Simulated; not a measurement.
# BN (triplet): the correlation ladder at distance B1–N2 = 4.475 Å, 6-31G

Aim: climb from Hartree-Fock through coupled cluster and multireference methods for BN (triplet) at one geometry and basis, and see what each rung misses.

Computed with an electronic-structure code, Gaussian basis. Level: 6-31G, core rule «outside noble gas», up to 2 orbitals frozen.

To be run: UHF; CCSD(T) on ROHF; CCSD(T) on UHF; BCCD(T) on ROHF; CISD; CCSDT(Q) on UHF; CISDTQ; CCSDTQ on ROHF; CCSDTQ on UHF; CASSCF and MRCISD+Q, 4 electrons in 4 orbitals; CASSCF and NEVPT2, 4 electrons in 4 orbitals; CASSCF and MRCISD+Q, 8 electrons in 8 orbitals; CASSCF and MRCISD+Q(relaxed), 8 electrons in 8 orbitals; CASSCF and NEVPT2, 8 electrons in 8 orbitals; Full CI.

12 further runs of the same task are left out: 11 that didn't finish, 1 set aside as unsound or not needed.

## Step 1: What is computed

The geometry derives from a PBE0/def2-TZVP stationary point (not a proven minimum). One bond is set to the value named and the two fragments are kept rigid.

2 atoms, charge 0, spin multiplicity 3.

Atoms are counted from 1 here; the program's logs count them from 0.

No contacts short enough for the rule that draws bonds.

In the tables R marks a restricted open-shell determinant and U an unrestricted one; 'pair' is the active space of 4 electrons in 4 orbitals; 'valence' is the active space of 8 electrons in 8 orbitals; energies count from the table's Hartree-Fock row.

## Step 2: UHF

in.yaml reads:

```yaml
crystal:
  periodic: [false, false, false]
  atoms:
    - {symbol: B, position_ang: [0.000000, 0.000000, 0.000000]}
    - {symbol: N, position_ang: [0.000000, 0.000000, 4.475000]}
basis:
  gaussian: {orbitals: 6-31G}
magnetization: {spin_polarized: true, initial_magnetization: 2}
hamiltonian: {xc: hf}
output: {orbitals: {seedname: orbitals}}
```

Launch:

```console
$ dft run in.yaml --threads 1 --pin off --events-out ev --progress --plain --max-ram 2393MiB
```

Output:

```text
Functional definition: HF
  name "HF"
  cite "Fock, Z. Phys. 61, 126 (1930) doi:10.1007/BF01340294"
  parent pbe
  exchange = exact_x
  correlation = 0
258 factors; integrals over basis functions are off by at most 2.4e-4 eV
mean field evaluation 1: about -2138.1846 eV, gradient 1.5e1 eV
mean field evaluation 2: about -2138.1861 eV, gradient 1.5e1 eV
mean field evaluation 4: about -2138.7906 eV, gradient 1.1e1 eV
mean field evaluation 8: about -2138.7905 eV, gradient 1.1e1 eV
mean field evaluation 16: about -2147.1038 eV, gradient 2.9e-5 eV
mean field evaluation 32: about -2147.1029 eV, gradient 1.8e-3 eV
mean field evaluation 64: about -2147.1020 eV, gradient 1.3e-3 eV
mean field evaluation 96: about -2145.1078 eV, gradient 1.7e-1 eV
mean field evaluation 128: about -2146.2516 eV, gradient 1.1e1 eV
mean field -2147.10376599 eV, -78.9046080408 hartree, gradient 4.0e-6 eV, S^2 3.004398; 3 other end points of the search recorded, 0 dependent functions left out
reference -2147.10376599 eV, -78.9046080408 hartree; 7, 5 occupied and 11, 13 virtual orbitals, 258 factors
Total energy: -2147.10376599 eV, -78.9046080408 hartree
```

Run time: 0.96 s. Hardware: 1 thread of Arm Neoverse V2, shared host.

From the report: ⟨S²⟩ of the determinant 3.004 (pure triplet: 2.00). The determinant is far from a pure spin state, so its energy mixes those of several spin states (harmless only where they are near-degenerate, as at dissociation).

## Step 3: CCSD(T) on ROHF

in.yaml reads:

```yaml
crystal:
  periodic: [false, false, false]
  atoms:
    - {symbol: B, position_ang: [0.000000, 0.000000, 0.000000]}
    - {symbol: N, position_ang: [0.000000, 0.000000, 4.475000]}
basis:
  gaussian: {orbitals: 6-31G}
magnetization: {spin_polarized: false, initial_magnetization: 2}
correlation: {method: ccsd_t, electrons: outside_noble_gas}
```

The command is unchanged.

Output, cut to the lines that bear on the results:

```text
Functional definition: HF
  name "HF"
  cite "Fock, Z. Phys. 61, 126 (1930) doi:10.1007/BF01340294"
  parent pbe
[...]
258 factors; integrals over basis functions are off by at most 2.4e-4 eV
[...]
mean field -2143.22159382 eV, -78.7619408451 hartree, gradient 1.8e-9 eV, S^2 2.000000; 27 other end points of the search recorded, 0 dependent functions left out
[...]
determinant -2143.22159382 eV, -78.7619408451 hartree, with singles and doubles -2146.02387850 eV, -78.8649229075 hartree
determinant -2143.21641618 eV, -78.7617505705 hartree, with singles and doubles -2146.03294533 eV, -78.8652561076 hartree
determinant -2143.21433460 eV, -78.7616740737 hartree, with singles and doubles -2146.03096847 eV, -78.8651834592 hartree
determinant -2143.20795205 eV, -78.7614395193 hartree, with singles and doubles -2146.04500415 eV, -78.8656992611 hartree
[...]
determinant -2140.07926919 eV, -78.6464625449 hartree, with singles and doubles -2147.26907306 eV, -78.9106829637 hartree
determinant -2140.07926919 eV, -78.6464625449 hartree, with singles and doubles -2149.16002351 eV, -78.9801741111 hartree
unrestricted determinant -2147.10376599 eV, -78.9046080408 hartree, S^2 3.0044
2 core orbitals not correlated: weight in the atoms' cores, before any rotation towards them, 1.000 or more for the frozen orbitals, at most 0.000 for the correlated occupied ones
reference -2141.15563029 eV, -78.6860180857 hartree; 5, 3 occupied and 11, 13 virtual orbitals, 258 factors
second order -5.47876836 eV of doubles, -0.11347425 eV of singles
cycle   1  -8.00297852 eV  change    6.7e-6 eV  update   2.2e-6
[...]
cycle   3  -8.00297086 eV  change    4.4e-6 eV  update   1.1e-6
perturbative correction -0.02329265 eV, -0.0008559891 hartree
WARN: these amplitudes may be one of several solutions (largest doubles amplitude 0.16, level shift 10.58 eV)
Total energy: -2149.18189380 eV, -78.9809778292 hartree
```

Run time: 1.8 s. Hardware: 1 thread of Arm Neoverse V2, shared host.

From the report: correlation -8.0263 eV; T1 0.391; largest double amplitude 0.16. The report flags that the cluster equations may have other roots.

## Step 4: CCSD(T) on UHF

in.yaml: that of step 3 with these lines changed.

```diff
@@ -7,3 +7,3 @@
   gaussian: {orbitals: 6-31G}
-magnetization: {spin_polarized: false, initial_magnetization: 2}
+magnetization: {spin_polarized: true, initial_magnetization: 2}
 correlation: {method: ccsd_t, electrons: outside_noble_gas}
```

Same command.

Output, cut to the lines that bear on the results:

```text
Functional definition: HF
  name "HF"
  cite "Fock, Z. Phys. 61, 126 (1930) doi:10.1007/BF01340294"
  parent pbe
[...]
258 factors; integrals over basis functions are off by at most 2.4e-4 eV
[...]
mean field -2147.10376599 eV, -78.9046080408 hartree, gradient 2.7e-6 eV, S^2 3.004398; 14 other end points of the search recorded, 0 dependent functions left out
determinant -2147.10376599 eV, -78.9046080408 hartree, with singles and doubles -2149.16680366 eV, -78.9804232770 hartree
determinant -2147.10204075 eV, -78.9045446397 hartree, with singles and doubles -2149.16400059 eV, -78.9803202661 hartree
determinant -2145.11070975 eV, -78.8313645751 hartree, with singles and doubles -2148.66982584 eV, -78.9621596790 hartree
determinant -2145.10881587 eV, -78.8312949762 hartree, with singles and doubles -2148.49290071 eV, -78.9556578002 hartree
[...]
determinant -2145.10720634 eV, -78.8312358271 hartree, with singles and doubles -2148.32711971 eV, -78.9495654610 hartree
determinant -2147.10376599 eV, -78.9046080408 hartree, with singles and doubles -2149.16670863 eV, -78.9804197845 hartree
determinant -2147.10204075 eV, -78.9045446397 hartree, with singles and doubles -2149.16412188 eV, -78.9803247232 hartree
determinant -2145.11070975 eV, -78.8313645751 hartree, with singles and doubles -2148.85002668 eV, -78.9687819376 hartree
2 core orbitals not correlated: weight in the atoms' cores, before any rotation towards them, 1.000 or more for the frozen orbitals, at most 0.000 for the correlated occupied ones
reference -2147.10376599 eV, -78.9046080408 hartree; 5, 3 occupied and 11, 13 virtual orbitals, 258 factors
second order -1.35297292 eV of doubles, -0.00000000 eV of singles
cycle   1  -2.06294254 eV  change    1.0e-7 eV  update   4.2e-6
perturbative correction -0.01354124 eV, -0.0004976315 hartree
Total energy: -2149.18024977 eV, -78.9809174123 hartree
```

It took 0.99 s on 1 thread of Arm Neoverse V2, shared host.

From the report: ⟨S²⟩ of the determinant 3.004 (pure triplet: 2.00); correlation -2.0765 eV; T1 0.005; largest double amplitude 0.15. The determinant is far from a pure spin state, so its energy mixes those of several spin states (harmless only where they are near-degenerate, as at dissociation).

## Step 5: BCCD(T) on ROHF

in.yaml reads:

```yaml
crystal:
  periodic: [false, false, false]
  atoms:
    - {symbol: B, position_ang: [0.000000, 0.000000, 0.000000]}
    - {symbol: N, position_ang: [0.000000, 0.000000, 4.475000]}
basis:
  gaussian: {orbitals: 6-31G}
magnetization: {spin_polarized: false, initial_magnetization: 2}
correlation: {method: bccd_t, electrons: outside_noble_gas}
```

The command is unchanged.

Output, cut to the lines that bear on the results:

```text
Functional definition: HF
  name "HF"
  cite "Fock, Z. Phys. 61, 126 (1930) doi:10.1007/BF01340294"
  parent pbe
[...]
258 factors; integrals over basis functions are off by at most 2.4e-4 eV
[...]
mean field -2143.22159382 eV, -78.7619408451 hartree, gradient 1.8e-9 eV, S^2 2.000000; 27 other end points of the search recorded, 0 dependent functions left out
[...]
determinant -2143.22159382 eV, -78.7619408451 hartree, with singles and doubles -2146.02387850 eV, -78.8649229075 hartree
determinant -2143.21641618 eV, -78.7617505705 hartree, with singles and doubles -2146.03294533 eV, -78.8652561076 hartree
determinant -2143.21433460 eV, -78.7616740737 hartree, with singles and doubles -2146.03096847 eV, -78.8651834592 hartree
determinant -2143.20795205 eV, -78.7614395193 hartree, with singles and doubles -2146.04500415 eV, -78.8656992611 hartree
[...]
determinant -2140.07926919 eV, -78.6464625449 hartree, with singles and doubles -2147.26907306 eV, -78.9106829637 hartree
determinant -2140.07926919 eV, -78.6464625449 hartree, with singles and doubles -2149.16002351 eV, -78.9801741111 hartree
unrestricted determinant -2147.10376599 eV, -78.9046080408 hartree, S^2 3.0044
2 core orbitals not correlated: weight in the atoms' cores, before any rotation towards them, 1.000 or more for the frozen orbitals, at most 0.000 for the correlated occupied ones
reference -2141.15563029 eV, -78.6860180857 hartree; 5, 3 occupied and 11, 13 virtual orbitals, 258 factors
second order -5.47876836 eV of doubles, -0.11347425 eV of singles
cycle   1  -8.24180765 eV  change   -2.4e-1 eV  update   5.2e-2
[...]
cycle  28  -8.00872613 eV  change    1.3e-7 eV  update   2.1e-6
perturbative correction -0.01403157 eV, -0.0005156506 hartree
WARN: these amplitudes may be one of several solutions (largest doubles amplitude 0.15, level shift 10.58 eV)
Total energy: -2149.17838798 eV, -78.9808489930 hartree
```

Wall time 2 s (1 thread of Arm Neoverse V2, shared host).

From the report: correlation -8.0228 eV; largest double amplitude 0.15. The report flags that the cluster equations may have other roots.

## Step 6: CISD

in.yaml: that of step 5 with these lines changed.

```diff
@@ -8,2 +8,2 @@
 magnetization: {spin_polarized: false, initial_magnetization: 2}
-correlation: {method: bccd_t, electrons: outside_noble_gas}
+correlation: {active_space: {ras: {orbitals: [3, 2, 11], electrons: 8, max_holes: 2, max_particles: 2}, fixed_orbitals: true}}
```

Launched as before.

Output, cut to the lines that bear on the results:

```text
Functional definition: HF
  name "HF"
  cite "Fock, Z. Phys. 61, 126 (1930) doi:10.1007/BF01340294"
  parent pbe
[...]
258 factors; integrals over basis functions are off by at most 2.4e-4 eV
[...]
mean field -2143.22159382 eV, -78.7619408451 hartree, gradient 1.8e-9 eV, S^2 2.000000; 24 other end points of the search recorded, 0 dependent functions left out
reference -2143.22159382 eV, -78.7619408451 hartree; 7, 5 occupied and 11, 13 virtual orbitals, 258 factors
state -2147.49838487 eV, -78.9191100173 hartree
Total energy: -2147.49838487 eV, -78.9191100173 hartree
```

It took 0.93 s on 1 thread of Arm Neoverse V2, shared host.

From the report: 2,650 determinants.

## Step 7: CCSDT(Q) on UHF

in.yaml reads:

```yaml
crystal:
  periodic: [false, false, false]
  atoms:
    - {symbol: B, position_ang: [0.000000, 0.000000, 0.000000]}
    - {symbol: N, position_ang: [0.000000, 0.000000, 4.475000]}
basis:
  gaussian: {orbitals: 6-31G}
magnetization: {spin_polarized: true, initial_magnetization: 2}
correlation: {method: ccsdt_q, electrons: outside_noble_gas}
```

The command is unchanged.

Output, cut to the lines that bear on the results:

```text
Functional definition: HF
  name "HF"
  cite "Fock, Z. Phys. 61, 126 (1930) doi:10.1007/BF01340294"
  parent pbe
[...]
381 factors; integrals over basis functions are off by at most 6.1e-8 eV
[...]
mean field -2147.10377654 eV, -78.9046084288 hartree, gradient 2.7e-6 eV, S^2 3.004398; 14 other end points of the search recorded, 0 dependent functions left out
determinant -2147.10377654 eV, -78.9046084288 hartree, with singles and doubles -2149.16681399 eV, -78.9804236566 hartree
determinant -2147.10204956 eV, -78.9045449633 hartree, with singles and doubles -2149.16401004 eV, -78.9803206134 hartree
determinant -2145.11072270 eV, -78.8313650508 hartree, with singles and doubles -2148.66856767 eV, -78.9621134419 hartree
determinant -2145.10882338 eV, -78.8312952524 hartree, with singles and doubles -2148.48850726 eV, -78.9554963441 hartree
[...]
determinant -2145.10723044 eV, -78.8312367126 hartree, with singles and doubles -2148.32777470 eV, -78.9495895312 hartree
determinant -2147.10377654 eV, -78.9046084288 hartree, with singles and doubles -2149.16671885 eV, -78.9804201602 hartree
determinant -2147.10204956 eV, -78.9045449633 hartree, with singles and doubles -2149.16413108 eV, -78.9803250614 hartree
determinant -2145.11072270 eV, -78.8313650508 hartree, with singles and doubles -2148.85005651 eV, -78.9687830337 hartree
2 core orbitals not correlated: weight in the atoms' cores, before any rotation towards them, 1.000 or more for the frozen orbitals, at most 0.000 for the correlated occupied ones
reference -2147.10377654 eV, -78.9046084288 hartree; 5, 3 occupied and 11, 13 virtual orbitals, 381 factors
second order -1.35298352 eV of doubles, -0.00000000 eV of singles
cycle   1  -1.76425699 eV  change   -4.1e-1 eV  update   6.5e-2
[...]
cycle  43  -2.08252366 eV  change   -1.0e-8 eV  update   9.1e-7
perturbative correction -0.00024967 eV, -0.0000091753 hartree
Total energy: -2149.18654988 eV, -78.9811489371 hartree
```

Run time: 5 s. Hardware: 1 thread of Arm Neoverse V2, shared host.

From the report: ⟨S²⟩ of the determinant 3.004 (pure triplet: 2.00); correlation -2.0828 eV; T1 0.005; largest double amplitude 0.15. The determinant is far from a pure spin state, so its energy mixes those of several spin states (harmless only where they are near-degenerate, as at dissociation).

## Step 8: CISDTQ

in.yaml reads:

```yaml
crystal:
  periodic: [false, false, false]
  atoms:
    - {symbol: B, position_ang: [0.000000, 0.000000, 0.000000]}
    - {symbol: N, position_ang: [0.000000, 0.000000, 4.475000]}
basis:
  gaussian: {orbitals: 6-31G}
magnetization: {spin_polarized: false, initial_magnetization: 2}
correlation: {active_space: {ras: {orbitals: [3, 2, 11], electrons: 8, max_holes: 4, max_particles: 4}, fixed_orbitals: true}}
```

The command is unchanged.

Output, cut to the lines that bear on the results:

```text
Functional definition: HF
  name "HF"
  cite "Fock, Z. Phys. 61, 126 (1930) doi:10.1007/BF01340294"
  parent pbe
[...]
258 factors; integrals over basis functions are off by at most 2.4e-4 eV
[...]
mean field -2143.22159382 eV, -78.7619408451 hartree, gradient 1.8e-9 eV, S^2 2.000000; 24 other end points of the search recorded, 0 dependent functions left out
reference -2143.22159382 eV, -78.7619408451 hartree; 7, 5 occupied and 11, 13 virtual orbitals, 258 factors
state -2149.14537370 eV, -78.9796357404 hartree
Total energy: -2149.14537370 eV, -78.9796357404 hartree
```

Wall time 2.8 s (1 thread of Arm Neoverse V2, shared host).

From the report: 142,538 determinants.

## Step 9: CCSDTQ on ROHF

in.yaml: that of step 8 with these lines changed.

```diff
@@ -8,2 +8,2 @@
 magnetization: {spin_polarized: false, initial_magnetization: 2}
-correlation: {active_space: {ras: {orbitals: [3, 2, 11], electrons: 8, max_holes: 4, max_particles: 4}, fixed_orbitals: true}}
+correlation: {method: ccsdtq, electrons: outside_noble_gas}
```

The command is unchanged.

Output, cut to the lines that bear on the results:

```text
Functional definition: HF
  name "HF"
  cite "Fock, Z. Phys. 61, 126 (1930) doi:10.1007/BF01340294"
  parent pbe
[...]
381 factors; integrals over basis functions are off by at most 6.1e-8 eV
[...]
mean field -2143.22160434 eV, -78.7619412319 hartree, gradient 4.6e-10 eV, S^2 2.000000; 27 other end points of the search recorded, 0 dependent functions left out
[...]
determinant -2143.22160434 eV, -78.7619412319 hartree, with singles and doubles -2146.02388044 eV, -78.8649229791 hartree
determinant -2143.21642585 eV, -78.7617509257 hartree, with singles and doubles -2146.03290513 eV, -78.8652546303 hartree
determinant -2143.21434444 eV, -78.7616744353 hartree, with singles and doubles -2146.03092738 eV, -78.8651819490 hartree
determinant -2143.20795946 eV, -78.7614397916 hartree, with singles and doubles -2146.04501392 eV, -78.8656996199 hartree
[...]
determinant -2141.15560571 eV, -78.6860171823 hartree, with singles and doubles -2149.15863105 eV, -78.9801229390 hartree
determinant -2140.07926542 eV, -78.6464624064 hartree, with singles and doubles -2147.26907467 eV, -78.9106830229 hartree
determinant -2140.07926542 eV, -78.6464624064 hartree, with singles and doubles -2149.16003905 eV, -78.9801746821 hartree
unrestricted determinant -2147.10377654 eV, -78.9046084288 hartree, S^2 3.0044
2 core orbitals not correlated: weight in the atoms' cores, before any rotation towards them, 1.000 or more for the frozen orbitals, at most 0.000 for the correlated occupied ones
reference -2141.15560571 eV, -78.6860171823 hartree; 5, 3 occupied and 11, 13 virtual orbitals, 381 factors
second order -5.47887412 eV of doubles, -0.11347571 eV of singles
cycle   1  -8.00301327 eV  change    1.2e-5 eV  update   1.5e-2
[...]
cycle 294  -8.02990160 eV  change   -2.6e-7 eV  update   2.8e-7
WARN: these amplitudes may be one of several solutions (largest doubles amplitude 0.80, level shift 10.58 eV)
Total energy: -2149.18550730 eV, -78.9811106231 hartree
```

Wall time 1.9 min (1 thread of Arm Neoverse V2, shared host); peak memory 0.27 GiB.

From the report: correlation -8.0299 eV; T1 0.233; largest double amplitude 0.80. The report flags that the cluster equations may have other roots.

## Step 10: CCSDTQ on UHF

in.yaml: that of step 9 with these lines changed.

```diff
@@ -7,3 +7,3 @@
   gaussian: {orbitals: 6-31G}
-magnetization: {spin_polarized: false, initial_magnetization: 2}
+magnetization: {spin_polarized: true, initial_magnetization: 2}
 correlation: {method: ccsdtq, electrons: outside_noble_gas}
```

Same command.

Output, cut to the lines that bear on the results:

```text
Functional definition: HF
  name "HF"
  cite "Fock, Z. Phys. 61, 126 (1930) doi:10.1007/BF01340294"
  parent pbe
[...]
381 factors; integrals over basis functions are off by at most 6.1e-8 eV
[...]
mean field -2147.10377654 eV, -78.9046084288 hartree, gradient 2.7e-6 eV, S^2 3.004398; 14 other end points of the search recorded, 0 dependent functions left out
determinant -2147.10377654 eV, -78.9046084288 hartree, with singles and doubles -2149.16681399 eV, -78.9804236566 hartree
determinant -2147.10204956 eV, -78.9045449633 hartree, with singles and doubles -2149.16401004 eV, -78.9803206134 hartree
determinant -2145.11072270 eV, -78.8313650508 hartree, with singles and doubles -2148.66856767 eV, -78.9621134419 hartree
determinant -2145.10882338 eV, -78.8312952524 hartree, with singles and doubles -2148.48850726 eV, -78.9554963441 hartree
[...]
determinant -2145.10723044 eV, -78.8312367126 hartree, with singles and doubles -2148.32777470 eV, -78.9495895312 hartree
determinant -2147.10377654 eV, -78.9046084288 hartree, with singles and doubles -2149.16671885 eV, -78.9804201602 hartree
determinant -2147.10204956 eV, -78.9045449633 hartree, with singles and doubles -2149.16413108 eV, -78.9803250614 hartree
determinant -2145.11072270 eV, -78.8313650508 hartree, with singles and doubles -2148.85005651 eV, -78.9687830337 hartree
2 core orbitals not correlated: weight in the atoms' cores, before any rotation towards them, 1.000 or more for the frozen orbitals, at most 0.000 for the correlated occupied ones
reference -2147.10377654 eV, -78.9046084288 hartree; 5, 3 occupied and 11, 13 virtual orbitals, 381 factors
second order -1.35298352 eV of doubles, -0.00000000 eV of singles
cycle   1  -1.76425699 eV  change   -4.1e-1 eV  update   6.5e-2
[...]
cycle  83  -2.08309329 eV  change  -9.4e-13 eV  update   4.0e-7
Total energy: -2149.18686984 eV, -78.9811606953 hartree
```

Run time: 51 s. Hardware: 1 thread of Arm Neoverse V2, shared host.

From the report: ⟨S²⟩ of the determinant 3.004 (pure triplet: 2.00); correlation -2.0831 eV; T1 0.005; largest double amplitude 0.16. The determinant is far from a pure spin state, so its energy mixes those of several spin states (harmless only where they are near-degenerate, as at dissociation).

[end of part 1 of 2]
